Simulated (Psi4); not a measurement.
# CH5N (methylamine) at HSE06/aug-cc-pVDZ

What is the vertical electron affinity of CH5N (methylamine) at HSE06/aug-cc-pVDZ? 

Program for the calculation: Psi4 1.11.

1 further run of the same task is left out (set aside as unsound or not needed).

**Measured values to compare with.**

From NIST CCCBDB, for the gas: dipole moment 1.31 D.

The runs below are set against these values where they give the same quantity.

## 1. The system as given

CH5N has 7 atoms, charge 0, and is taken as a singlet. As SMILES, `CN`. The shape is that of a PBE0-D4/def2-TZVP optimisation.

Bond lengths: C1–N2 1.453 Å, C1–H3 1.100 Å, C1–H4 1.092 Å, C1–H5 1.092 Å, N2–H6 1.012 Å, N2–H7 1.012 Å. Angles: C1–N2–H6 110.6°, C1–N2–H7 110.6°, N2–C1–H3 115.4°, N2–C1–H4 109.4°, N2–C1–H5 109.4°, H6–N2–H7 106.7°, H3–C1–H4 107.7°, H3–C1–H5 107.7°, H4–C1–H5 106.9°.

## 2. A single-point energy at HSE06/aug-cc-pVDZ

File calc.py:

```python
import psi4

psi4.set_memory(1600000000)
psi4.set_num_threads(1)
psi4.set_output_file('psi4.out', False)

geom = psi4.geometry("""
C     -0.473800    -0.138400    -0.281500
N      0.801600     0.390900     0.170500
H     -0.984400    -0.806400     0.427500
H     -0.327200    -0.690700    -1.212500
H     -1.150500     0.689300    -0.505500
H      1.448000    -0.360600     0.373500
H      0.686300     0.915800     1.027900
symmetry c1
""")

psi4.set_options({
    'puream': True,
    'e_convergence': 1e-09,
    'd_convergence': 1e-08,
    'scf_type': 'pk',
    'dft_radial_points': 99,
    'dft_spherical_points': 590,
})

e_tot, wfn = psi4.energy("hse06/aug-cc-pVDZ", return_wfn=True)
psi4.oeprop(wfn, "LOWDIN_CHARGES", "QUADRUPOLE", "WIBERG_LOWDIN_INDICES")
print(f'total energy {e_tot:.8f} hartree = {e_tot * 27.211386:.5f} eV')
```

Run with:

```console
$ python calc.py
```

psi4.out:

```text
[...]
  Running in c1 symmetry.
[...]
  Nuclear repulsion =   42.140878598199343
[...]
  Multiplicity = 1
[...]
  Nalpha       = 9
  Nbeta        = 9
[...]
    Number of basis functions: 91
[...]
   @RKS iter   1:   -95.41684879391279   -1.90488e-01   9.18535e-03 ADIIS/DIIS
[...]
   @RKS iter  10:   -95.76092805682897   -4.14957e-12   5.00034e-09 DIIS
[...]
    Orbital Energies [Eh]
    ---------------------
    Doubly Occupied:
       1A    -14.361953     2A    -10.230641     3A     -0.888728
       4A     -0.663669     5A     -0.490993     6A     -0.440276
       7A     -0.401191     8A     -0.362424     9A     -0.236888
[...]
  @RKS Final Energy:   -95.76092805682897
   => Energetics <=
    Nuclear Repulsion Energy =             42.1408785981993432
    One-Electron Energy =                -211.7265566744914054
    Two-Electron Energy =                  84.8076916313234932
    DFT Exchange-Correlation Energy =     -10.9829416118604133
    Empirical Dispersion Energy =           0.0000000000000000
    VV10 Nonlocal Energy =                  0.0000000000000000
    Total Energy =                        -95.7609280568289734
[...]
 Multipole Moments:
 ------------------------------------------------------------------------------------
     Multipole            Electronic (a.u.)      Nuclear  (a.u.)        Total (a.u.)
 ------------------------------------------------------------------------------------
 L = 1.  Multiply by 2.5417464519 to convert [e a0] to [Debye]
 Dipole X            :          0.9308457           -1.0956830           -0.1648373
 Dipole Y            :          0.4800802           -0.7749266           -0.2948463
 Dipole Z            :          0.1471775            0.2360722            0.3832496
 Magnitude           :                                                    0.5108679
 L = 2.  Multiply by 1.3450342976 to convert [e a0^2] to [Debye ang]
 Quadrupole XX       :        -48.2276784           37.4964669          -10.7312116
 Quadrupole XY       :        -10.9182675            9.6741715           -1.2440959
[...]
```

Standard output:

```text
total energy -95.76092806 hartree = -2605.78758 eV
```

Run time: 28 s. Hardware: 1 thread of AMD EPYC 9R45 (Zen 5), shared host; peak memory 0.97 GiB.

## 3. The doublet anion at the same level

File calc.dat:

```
memory 1600 MB

molecule geom {
  -1 2
  C
  N 1 1.452965
  H 1 1.099826 2 115.35561
  H 1 1.092377 3 107.73623 2 122.46097
  H 1 1.092331 4 106.94629 3 -115.59514
  H 2 1.011827 1 110.64771 5 -179.34126
  H 2 1.011904 6 106.74206 1 120.44871
  units angstrom
  symmetry c1
  no_reorient
  no_com
}

set basis aug-cc-pVDZ
set reference uks
set puream true
set e_convergence 1e-09
set d_convergence 1e-08
set scf_type pk
set dft_radial_points 99
set dft_spherical_points 590
set maxiter 200

e_tot, wfn = energy("hse06", return_wfn=True)
oeprop(wfn, "WIBERG_LOWDIN_INDICES", "MULLIKEN_CHARGES", "QUADRUPOLE", title="HSE06")
```

Run with:

```console
$ psi4 -i calc.dat -o calc.out -n 1
```

calc.out:

```text
[...]
  Running in c1 symmetry.
[...]
  Nuclear repulsion =   42.140878594563347
[...]
  Multiplicity = 2
[...]
  Nalpha       = 10
  Nbeta        = 9
[...]
    Number of basis functions: 91
[...]
   @UKS iter   1:   -94.99739508589597    2.28966e-01   1.21016e-02 ADIIS/DIIS
[...]
   @UKS iter  14:   -95.73945731118924   -5.17275e-12   4.22090e-09 DIIS
[...]
   @S^2 Observed:                7.500713171E-01
[...]
  @UKS Final Energy:   -95.73945731118924
   => Energetics <=
    Nuclear Repulsion Energy =             42.1408785945633468
    One-Electron Energy =                -214.2177060036247553
    Two-Electron Energy =                  87.3923940287460539
    DFT Exchange-Correlation Energy =     -11.0550239308738689
    Empirical Dispersion Energy =           0.0000000000000000
    VV10 Nonlocal Energy =                  0.0000000000000000
    Total Energy =                        -95.7394573111892413
[...]
 Multipole Moments:
 ------------------------------------------------------------------------------------
     Multipole            Electronic (a.u.)      Nuclear  (a.u.)        Total (a.u.)
 ------------------------------------------------------------------------------------
 L = 1.  Multiply by 2.5417464519 to convert [e a0] to [Debye]
 Dipole X            :          0.0004795           -0.0001713            0.0003082
 Dipole Y            :         -1.7514012            0.6973995           -1.0540018
 Dipole Z            :          1.2838833           -1.1706393            0.1132440
 Magnitude           :                                                    1.0600679
 L = 2.  Multiply by 1.3450342976 to convert [e a0^2] to [Debye ang]
 Quadrupole XX       :        -40.2445069           10.2127032          -30.0318037
 Quadrupole XY       :         -0.0010185            0.0003893           -0.0006293
[...]
  Mulliken Charges: (a.u.)
   Center  Symbol    Alpha    Beta     Spin     Total
       1     C     0.46948  2.56813 -2.09865  2.96239
       2     N     3.88593  3.60493  0.28100 -0.49087
       3     H     1.34667  0.58359  0.76309 -0.93026
       4     H     0.99968  0.60837  0.39131 -0.60806
       5     H     0.99941  0.60841  0.39100 -0.60782
       6     H     1.14946  0.51331  0.63615 -0.66277
       7     H     1.14937  0.51325  0.63611 -0.66262
   Total alpha = 10.00000, Total beta =  9.00000, Total charge = -1.00000
  Wiberg Bond Indices using Orthogonal Lowdin Orbitals:
[...]
```

Run time: 51 s. Hardware: 1 thread of AMD EPYC 9R45 (Zen 5), shared host; peak memory 0.98 GiB.

## 4. Summary of results

Level: HSE06/aug-cc-pVDZ.

| quantity | value |
| --- | --- |
| singlet CH5N: total energy | -95.76093 Eh |
| singlet CH5N: dipole moment | 1.30 D |
| singlet CH5N: HOMO energy | -6.45 eV |
| singlet CH5N: LUMO energy | -0.33 eV |
| singlet CH5N: HOMO–LUMO gap | 6.12 eV |
| doublet anion: total energy | -95.73946 Eh |
| doublet anion: HOMO energy (highest over α and β) | 1.74 eV |
| doublet anion: LUMO energy (lowest over α and β) | 2.24 eV |
| doublet anion: ⟨S²⟩ | 0.750 |
| vertical electron affinity (to the doublet anion) | -0.584 eV |

The anion lies 0.58 eV (56.4 kJ/mol) above the neutral: the electron isn't bound at this level, and such a value depends on the basis. At HSE06/aug-cc-pVDZ: The measured dipole moment is 1.31 D (NIST CCCBDB); the computed value is 0.01 D (0.9 %) too low. The HOMO (doublet anion) lies at positive energy, 1.74 eV; only total energies tell whether the electron is bound.
